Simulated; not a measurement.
# The cluster CrS2− (doublet): trial inputs and their diagnosis

2 inputs were typed for the cluster CrS2− (doublet). Each is run as it stands; the log then has to tell whether the result can be used.

Method: the settings change from run to run; program: unnamed code, Gaussian basis.

1 further run of the same task is left out (for a known fault of the program). Runs told in other sessions of the task aren't counted.

**1. The geometry**

The structure was relaxed beforehand with PBE0-D4 in a triple-zeta def2 set.

3 atoms, charge -1, spin multiplicity 2.

Atoms are counted from 1 here; the program's logs count them from 0.

Bond lengths: Cr1–S2 2.069 Å, Cr1–S3 2.069 Å. Angles: S2–Cr1–S3 147.5°.

**2. Attempt 1**

The input, in.yaml:

```yaml
crystal:
  periodic: [false, false, false]
  atoms:
    - {symbol: Cr, position_ang: [-0.188068, 0.205438, 0.266777]}
    - {symbol: S, position_ang: [1.357953, 1.405377, -0.403706]}
    - {symbol: S, position_ang: [-1.169894, -1.610815, 0.136929]}
basis:
  gaussian: {orbitals: def2-mTZVPP}
total_charge: -1
magnetization: {spin_polarized: true, initial_magnetization: 3}
hamiltonian: {xc: {name: PBE-QIDH}}
outputs: {forces: true}
output: {forces: true}
```

Launch:

```
dft run in.yaml --threads 4 --pin off --events-out ev --progress --plain --max-ram 3916MiB
```

The program printed:

```text
Error: YAML parse error: error: line 12 column 1: unknown field `outputs`, expected one of crystal, accuracy, basis, kpoints, hamiltonian, magnetization, projection, total_charge, correlation, batch, efield, external_charges, scf, relax, neb, saddle, md, ramp, phonons, dielectric, real_time, elastic, magnetic_configurations, gw, evaluate, workflow, output, checkpoint, execution
  --> <input>:12:1
   |
10 | magnetization: {spin_polarized: true, initial_magnetization: 3}
11 | hamiltonian: {xc: {name: PBE-QIDH}}
12 | outputs: {forces: true}
   | ^ unknown field `outputs`, expected one of crystal, accuracy, basis, kpoints, hamiltonian, magnetization, projection, total_charge, correlation, batch, efield, external_charges, scf, relax, neb, saddle, md, ramp, phonons, dielectric, real_time, elastic, magnetic_configurations, gw, evaluate, workflow, output, checkpoint, execution
13 | output: {forces: true}
   |
```

Wall time 0.05 s (4 threads of Intel Xeon 6975P-C, shared host).

What is wrong: Refused before any calculation. The input holds a key that doesn't belong there. It also asks for charge -1 and multiplicity 4, another species or state than the molecule above. 

**3. Attempt 2**

The input, in.yaml:

```yaml
crystal:
  periodic: [false, false, false]
  atoms:
    - {symbol: Cr, position_ang: [-0.188068, 0.205438, 0.266777]}
    - {symbol: S, position_ang: [1.357953, 1.405377, -0.403706]}
    - {symbol: S, position_ang: [-1.169894, -1.610815, 0.136929]}
basis:
  gaussian: {orbitals: def2-TZVPD, point_charges: [{charge: 1.00, position_ang: [4.831, -0.402, -0.055]}]}
total_charge: -1
magnetization: {spin_polarized: true, initial_magnetization: 1}
hamiltonian: {xc: {name: HF}, dispersion: rvv10}
scf: {omitted_lower_state_checks: [starts]}
output: {forces: true}
```

Same command.

The program printed:

```text
Error: inconsistent input (hamiltonian.dispersion, hamiltonian.xc): `dispersion: rvv10` has no transferable b for PBE exchange — Sabatini et al. (2013) fitted b=6.3 to rPW86, and the PBE refits of Peng & Perdew (2017) are task-dependent (b=6.6 S22 / b=10.0 layered). Use `xc: {exchange: rpw86, correlation: pbe}` for the original rVV10 or `xc: r2scan` for the r²SCAN+rVV10 pairing
```

Run time: 0.05 s. Hardware: 4 threads of Intel Xeon 6975P-C, shared host.

**Diagnosis.** Refused before any calculation. The dispersion term doesn't go with the functional. To mend it, leave the dispersion key out, or pick one that has parameters for this functional, and remove the point charge.

**4. How the tries ended**

```
attempt                 level    ended                                               cause    time
      1  PBE-QIDH/def2-mTZVPP  refused     the input holds a key that doesn't belong there  0.05 s
      2         HF/def2-TZVPD  refused  the dispersion term doesn't go with the functional  0.05 s
```

2 refused. A refusal costs next to no computing time.
